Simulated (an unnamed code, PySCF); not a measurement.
A calculation on zinc-blende BAs returned lattice constant a 4.731 Å, bulk modulus 147 GPa, cohesive energy 5.36 eV/atom.

For reference: lattice constant a 4.777 Å (measured, room temperature, no zero-point or thermal correction; as tabulated in Lucero et al. (2012), arXiv:1111.4515); bulk modulus 142 GPa (measured, temperature not stated, no zero-point or thermal correction; as tabulated in PMC11618452 (zinc blende boron arsenide), quoting Tian et al.).

### Question
Which level of theory produced these numbers?
A) r²SCAN (unnamed code)
B) PBEsol-D3(BJ) (unnamed code)
C) CCSD (PySCF)
D) CCSD(T) (PySCF)

### Answer
B, PBEsol-D3(BJ) (unnamed code)

The others give: CCSD 4.759 Å, 146 GPa, 4.32 eV/atom; CCSD(T) 4.769 Å, 143 GPa, 4.50 eV/atom; r²SCAN 4.784 Å, 141 GPa, 4.63 eV/atom.

Unless a cell is named, each level is at its own relaxed cell (CCSD 13.47, CCSD(T) 13.56, PBEsol-D3(BJ) 13.23, r²SCAN 13.68 Å³/atom).

The unnamed code's density-functional and Hartree–Fock values are scalar-relativistic unless marked +SOC, with PAW data made under PBE.
